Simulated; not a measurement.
**Rock-salt TiC**

Calculation: r²SCAN (plane waves, PAW).

Numerical settings: plane-wave cutoff 600 eV, 26×26×26 k mesh, Fermi–Dirac smearing 0.062 eV (set by the program), no spin polarisation, scalar-relativistic PAW data made under PBE.

Cell: measured lattice: a = 4.327 Å, b = 4.327 Å, c = 4.327 Å, α = 90.00°, β = 90.00°, γ = 90.00°.

```json
{
  "elastic constant C11": "531 GPa",
  "elastic constant C12": "129 GPa",
  "elastic constant C44": "190 GPa",
  "Voigt–Reuss–Hill bulk modulus": "263 GPa",
  "Voigt–Reuss–Hill shear modulus (Hill average)": "194 GPa",
  "young_modulus": "468 GPa",
  "poisson_ratio": "0.204"
}
```

Measured, for comparison: elastic constant C11 500 GPa (temperature not stated, no zero-point or thermal correction, our sources range from 500 to 514; as tabulated in Jochym et al. (1999), arXiv:1301.6077); elastic constant C12 113 GPa (temperature not stated, no zero-point or thermal correction, our sources range from 106 to 113; as tabulated in Jochym et al. (1999), arXiv:1301.6077); elastic constant C44 175 GPa (temperature not stated, no zero-point or thermal correction; as tabulated in Jochym et al. (1999), arXiv:1301.6077). Computed (rounded) less measured: elastic constant C11 +6 % (+3 % to +6 % over the range), elastic constant C12 +14 % (+14 % to +22 % over the range), elastic constant C44 +9 %. The cell was held at the measured lattice constant, so these differences don't come from a computed lattice that is too small or too large.

Note: the cell isn't this level's own, so it is under some stress, which shifts stiffness and frequencies.

Elastic constants are with the ions relaxed.

The computed numbers hold no vibrational or temperature effects.

It cost about 11 core-minutes (a rough figure) of CPU time.

The program is a code for electronic structure.
